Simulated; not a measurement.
**AlRu, first-principles data**

AlRu:
```
CELL_PARAMETERS angstrom
      2.97620     0.00000     0.00000
      0.00000     2.97620     0.00000
      0.00000     0.00000     2.97620
ATOMIC_POSITIONS crystal
  Ru 0.00000 0.00000 0.00000
  Al 0.50000 0.50000 0.50000
```

Space group Pm-3m (No. 221), CsCl type; conventional cell a = b = c = 2.976 Å, α = β = γ = 90.00°.

Method: plane-wave PAW PBEsol. Geometry: relaxed at this level of theory. Other levels are named where they apply.

**Cell and energy**

- Volume per atom = 13.18 Å³
- Density = 8.07 g/cm³
- Formation energy from the elements (no fitted shifts) = -0.63 eV/atom

**Electronic structure**

Electronic character: metallic (no gap)
Density of states at the Fermi level: 0.79 states/eV per atom (mean over ±0.08 eV)
Gap with spin–orbit coupling: none (metallic)

**Mechanics**

- Bulk modulus (Birch–Murnaghan fit): 219 GPa
- Pressure derivative B′: 4.4
- Elastic constants (relaxed ions, GPa): C11 = 340, C12 = 159, C44 = 136
- Mechanical stability: stable (all eigenvalues of C positive)
- Hill bulk and shear moduli: 219 and 116 GPa
- Young's modulus: 295 GPa
- Poisson's ratio: 0.28
- Debye temperature from the elastic constants: 531 K

**Phonons**

- Highest zone-centre frequency = 9.63 THz
- Zone-centre stability = no imaginary mode at Γ

Measured values beside these (the calculation is for a static lattice, so differences also hold thermal and zero-point effects unless the basis says static lattice):

```tsv
quantity	measured	PBEsol	basis and source
ΔH_f (eV/atom)	-0.64	-0.63	room temperature; 298 K; as given in Amanda Wang, Ryan Kingsbury, Matthew McDermott et al., Scientific Reports (2021), doi:10.1038/s41598-021-94550-5
```

The cell was relaxed with PBEsol under the symmetry of its start. The run is not spin-polarised. As this level gives no gap, shear constants depend on the k-mesh and smearing (Fermi–Dirac, 0.1 eV here). As this level gives no gap, phonon frequencies hold no LO–TO term and depend on the k-mesh and smearing (Fermi–Dirac, 0.1 eV here). The references are the lowest solids computed at this level, not always the standard phases. Scalar-relativistic: spin–orbit coupling is off unless named, which matters more the heavier the elements.

Potentials: the earlier of the program's two PAW sets. The files were generated under PBE; for other functionals the program regenerates the frozen cores, and for LDA and PBEsol the local potential too.
